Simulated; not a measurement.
# SiH₄ (singlet): correlated methods under varied settings at a displaced geometry (v1)

Aim: run SiH₄ (singlet) at one geometry under a spread of methods and options, and see what each costs and gives.

Computed with an electronic-structure code, Gaussian basis. Level: the settings change from run to run.

17 further runs of the same task are left out: 7 that didn't finish, 10 set aside as unsound or not needed.

### 1 The system

The geometry is a PBE0/def2-TZVP stationary point (not a proven minimum) with its atoms shifted at random (size 0.040 Å).

5 atoms, charge 0, spin multiplicity 1.

Atoms are counted from 1 here; the program's logs count them from 0.

Bond lengths: Si1–H2 1.468 Å, Si1–H3 1.401 Å, Si1–H4 1.520 Å, Si1–H5 1.478 Å. Angles: H2–Si1–H3 109.8°, H2–Si1–H4 111.6°, H2–Si1–H5 113.4°, H3–Si1–H4 107.8°, H3–Si1–H5 108.7°, H4–Si1–H5 105.3°.

### 2 CASSCF(8,7)/cc-pVDZ

in.yaml

```yaml
crystal:
  periodic: [false, false, false]
  atoms:
    - {symbol: Si, position_ang: [0.003370, -0.000123, 0.005157]}
    - {symbol: H, position_ang: [0.858387, 0.842480, 0.850835]}
    - {symbol: H, position_ang: [-0.809050, -0.811379, 0.808836]}
    - {symbol: H, position_ang: [-0.907006, 0.835765, -0.879955]}
    - {symbol: H, position_ang: [0.763770, -0.863446, -0.923423]}
basis:
  gaussian: {orbitals: cc-pVDZ}
correlation: {active_space: {window: {electrons: 8, orbitals: 7}}}
```

Launch:

```console
dft run in.yaml --threads 1 --pin off --events-out ev --progress --plain --max-ram 2393MiB
```

Standard output:

```text
Functional definition: HF
  name "HF"
  cite "Fock, Z. Phys. 61, 126 (1930) doi:10.1007/BF01340294"
  parent pbe
  exchange = exact_x
  correlation = 0
353 factors; integrals over basis functions are off by at most 1.0e-3 eV
mean field evaluation 1: about -7924.4568 eV, gradient 9.6e0 eV
mean field evaluation 2: about -7924.4580 eV, gradient 9.6e0 eV
mean field evaluation 4: about -7925.0099 eV, gradient 3.2e-1 eV
mean field evaluation 8: about -7925.0104 eV, gradient 1.8e-5 eV
mean field -7925.01042745 eV, -291.2387614438 hartree, gradient 5.0e-7 eV, S^2 0.000000; 0 other end points of the search recorded, 0 dependent functions left out
reference -7925.01042745 eV, -291.2387614438 hartree; 9, 9 occupied and 29, 29 virtual orbitals, 353 factors
state -7926.13992699 eV, -291.2802697864 hartree
Total energy: -7926.13992699 eV, -291.2802697864 hartree
```

Wall time 3.1 s (1 thread of Arm Neoverse V1, shared host).

From the report: 1,225 determinants; active occupations 2.00, 1.98, 1.98, 1.98, 0.03, 0.02, 0.02.

### 3 CISDT/STO-3G

in.yaml, as its differences from that of step 2:

```diff
@@ -9,3 +9,4 @@
 basis:
-  gaussian: {orbitals: cc-pVDZ}
-correlation: {active_space: {window: {electrons: 8, orbitals: 7}}}
+  gaussian: {orbitals: STO-3G}
+correlation: {active_space: {ras: {orbitals: [9, 0, 4], electrons: 18, max_holes: 3, max_particles: 3}, fixed_orbitals: true}}
+output: {forces: true}
```

Same command.

Standard output (excerpt; [...] marks lines left out):

```text
Functional definition: HF
  name "HF"
  cite "Fock, Z. Phys. 61, 126 (1930) doi:10.1007/BF01340294"
  parent pbe
[...]
142 factors; integrals over basis functions are off by at most 3.7e-5 eV
[...]
mean field -7834.38656134 eV, -287.9083957913 hartree, gradient 5.6e-6 eV, S^2 0.000000; 0 other end points of the search recorded, 0 dependent functions left out
reference -7834.38656134 eV, -287.9083957913 hartree; 9, 9 occupied and 4, 4 virtual orbitals, 142 factors
state -7836.29800469 eV, -287.9786400389 hartree
[...]
Total energy: -7836.29800469 eV, -287.9786400389 hartree
Atom 0 at     0.003370    -0.000123     0.005157 Å, force     0.033625     1.299064    -2.185090 eV/Å
Atom 1 at     0.858387     0.842480     0.850835 Å, force    -0.270129    -0.353643    -0.458391 eV/Å
Atom 2 at    -0.809050    -0.811379     0.808836 Å, force    -0.657233    -0.714835     0.798366 eV/Å
Atom 3 at    -0.907006     0.835765    -0.879955 Å, force     1.066433    -0.743994     1.138801 eV/Å
Atom 4 at     0.763770    -0.863446    -0.923423 Å, force    -0.172696     0.513407     0.706314 eV/Å
Dipole moment:     0.029293     0.008523     0.028609 e Å
```

Run time: 0.27 s. Hardware: 1 thread of Arm Neoverse V1, shared host.

From the report: 18,025 determinants.

### 4 BCCD(T) on RHF/aug-cc-pVDZ

in.yaml, as its differences from that of step 3:

```diff
@@ -9,4 +9,6 @@
 basis:
-  gaussian: {orbitals: STO-3G}
-correlation: {active_space: {ras: {orbitals: [9, 0, 4], electrons: 18, max_holes: 3, max_particles: 3}, fixed_orbitals: true}}
+  gaussian: {orbitals: aug-cc-pVDZ}
+magnetization: {spin_polarized: false}
+hamiltonian: {pseudopotentials: {relativity: scalar}}
+correlation: {method: bccd_t, electrons: outside_noble_gas}
 output: {forces: true}
```

Launched as before.

Standard output (excerpt; [...] marks lines left out):

```text
Functional definition: HF
  name "HF"
  cite "Fock, Z. Phys. 61, 126 (1930) doi:10.1007/BF01340294"
  parent pbe
[...]
612 factors; integrals over basis functions are off by at most 6.0e-4 eV
[...]
mean field -7939.77228552 eV, -291.7812497221 hartree, gradient 5.0e-7 eV, S^2 0.000000; 0 other end points of the search recorded, 0 dependent functions left out
5 core orbitals not correlated: weight in the atoms' cores, before any rotation towards them, 1.000 or more for the frozen orbitals, at most 0.000 for the correlated occupied ones
reference -7939.77228552 eV, -291.7812497221 hartree; 4, 4 occupied and 54, 54 virtual orbitals, 612 factors
second order -3.31607781 eV of doubles, -0.00000000 eV of singles
cycle   1  -3.96012444 eV  change   -6.4e-1 eV  update   5.6e-2
[...]
cycle   8  -4.17601037 eV  change   -7.0e-6 eV  update   5.5e-6
perturbative correction -0.08082207 eV, -0.0029701564 hartree
[...]
Total energy: -7944.02911797 eV, -291.9376854289 hartree
Relativity: scalar
Atom 0 at     0.003370    -0.000123     0.005157 Å, force     0.157100     1.083356    -1.644277 eV/Å
Atom 1 at     0.858387     0.842480     0.850835 Å, force     0.316194     0.253626     0.147748 eV/Å
Atom 2 at    -0.809050    -0.811379     0.808836 Å, force    -1.108111    -1.141181     1.203605 eV/Å
Atom 3 at    -0.907006     0.835765    -0.879955 Å, force     0.292339    -0.071222     0.341859 eV/Å
Atom 4 at     0.763770    -0.863446    -0.923423 Å, force     0.342477    -0.124579    -0.048935 eV/Å
Dipole moment:     0.023544    -0.004933     0.040431 e Å
```

It took 3 s on 1 thread of Arm Neoverse V1, shared host.

From the report: correlation -4.2568 eV; largest double amplitude 0.03.

### 5 CISD/6-31++G**

in.yaml, as its differences from that of step 4:

```diff
@@ -9,6 +9,3 @@
 basis:
-  gaussian: {orbitals: aug-cc-pVDZ}
-magnetization: {spin_polarized: false}
-hamiltonian: {pseudopotentials: {relativity: scalar}}
-correlation: {method: bccd_t, electrons: outside_noble_gas}
-output: {forces: true}
+  gaussian: {orbitals: "6-31++G**"}
+correlation: {active_space: {ras: {orbitals: [9, 0, 38], electrons: 18, max_holes: 2, max_particles: 2}, fixed_orbitals: true}}
```

Same command.

Standard output:

```text
Functional definition: HF
  name "HF"
  cite "Fock, Z. Phys. 61, 126 (1930) doi:10.1007/BF01340294"
  parent pbe
  exchange = exact_x
  correlation = 0
417 factors; integrals over basis functions are off by at most 6.7e-4 eV
mean field evaluation 1: about -7924.0969 eV, gradient 9.8e0 eV
mean field evaluation 2: about -7924.1062 eV, gradient 9.8e0 eV
mean field evaluation 4: about -7924.7251 eV, gradient 3.3e-1 eV
mean field evaluation 8: about -7924.7258 eV, gradient 1.6e-5 eV
mean field -7924.72578198 eV, -291.2283009158 hartree, gradient 2.6e-6 eV, S^2 0.000000; 0 other end points of the search recorded, 0 dependent functions left out
reference -7924.72578198 eV, -291.2283009158 hartree; 9, 9 occupied and 38, 38 virtual orbitals, 417 factors
state -7928.56776590 eV, -291.3694912205 hartree
Total energy: -7928.56776590 eV, -291.3694912205 hartree
```

Wall time 4.8 s (1 thread of Arm Neoverse V1, shared host).

From the report: 168,265 determinants.

### 6 CCSDT(Q)/B on RHF/cc-pVDZ

in.yaml, as its differences from that of step 5:

```diff
@@ -9,3 +9,7 @@
 basis:
-  gaussian: {orbitals: "6-31++G**"}
-correlation: {active_space: {ras: {orbitals: [9, 0, 38], electrons: 18, max_holes: 2, max_particles: 2}, fixed_orbitals: true}}
+  gaussian: {orbitals: cc-pVDZ}
+magnetization: {spin_polarized: false}
+hamiltonian: {pseudopotentials: {relativity: none}}
+correlation: {method: ccsdt_q_b, electrons: outside_noble_gas}
+scf: {lower_state_search: full}
+output: {forces: true}
```

The command is unchanged.

Standard output (excerpt; [...] marks lines left out):

```text
Functional definition: HF
  name "HF"
  cite "Fock, Z. Phys. 61, 126 (1930) doi:10.1007/BF01340294"
  parent pbe
[...]
711 factors; integrals over basis functions are off by at most 1.8e-7 eV
[...]
mean field -7925.01046445 eV, -291.2387628036 hartree, gradient 5.0e-7 eV, S^2 0.000000; 0 other end points of the search recorded, 0 dependent functions left out
5 core orbitals not correlated: weight in the atoms' cores, before any rotation towards them, 1.000 or more for the frozen orbitals, at most 0.000 for the correlated occupied ones
reference -7925.01046445 eV, -291.2387628036 hartree; 4, 4 occupied and 29, 29 virtual orbitals, 711 factors
second order -3.16989441 eV of doubles, -0.00000000 eV of singles
cycle   1  -3.79318673 eV  change   -6.2e-1 eV  update   5.8e-2
[...]
cycle  10  -4.09262677 eV  change    2.9e-7 eV  update   7.8e-7
perturbative correction -0.00151508 eV, -0.0000556782 hartree
[...]
Total energy: -7929.10460630 eV, -291.3892197414 hartree
Atom 0 at     0.003370    -0.000123     0.005157 Å, force     0.146401     1.091772    -1.670909 eV/Å
Atom 1 at     0.858387     0.842480     0.850835 Å, force     0.308739     0.243810     0.139243 eV/Å
Atom 2 at    -0.809050    -0.811379     0.808836 Å, force    -1.102207    -1.137700     1.202814 eV/Å
Atom 3 at    -0.907006     0.835765    -0.879955 Å, force     0.309833    -0.083721     0.361531 eV/Å
Atom 4 at     0.763770    -0.863446    -0.923423 Å, force     0.337234    -0.114161    -0.032679 eV/Å
Dipole moment:     0.024331    -0.003899     0.039879 e Å
```

Wall time 23 s (1 thread of Arm Neoverse V1, shared host); peak memory 0.47 GiB.

From the report: correlation -4.0941 eV; T1 0.010; largest double amplitude 0.04.

### 7 The runs in one table

```tsv
level	correlated	functions	energy (eV)	time
CASSCF(8,7)/cc-pVDZ		38	-7926.1399	3.1 s
CISDT/STO-3G	all	13	-7836.2980	0.27 s
BCCD(T) on RHF/aug-cc-pVDZ (relativity set)	outside noble gas	63	-7944.0291	3 s
CISD/6-31++G**	all	47	-7928.5678	4.8 s
CCSDT(Q)/B on RHF/cc-pVDZ	outside noble gas	38	-7929.1046	23 s
```

### 8 What came out

| quantity | value |
| --- | --- |
| runs | 5 |
| quickest | CISDT/STO-3G, 0.27 s |
| slowest | CCSDT(Q)/B on RHF/cc-pVDZ, 23 s |

In words: Total energies in different bases, with other cores or another treatment of relativity can't be set against each other. CCSDT(Q)/B on RHF/cc-pVDZ took 85 times as long as CISDT/STO-3G; the jobs differ in more than the method.
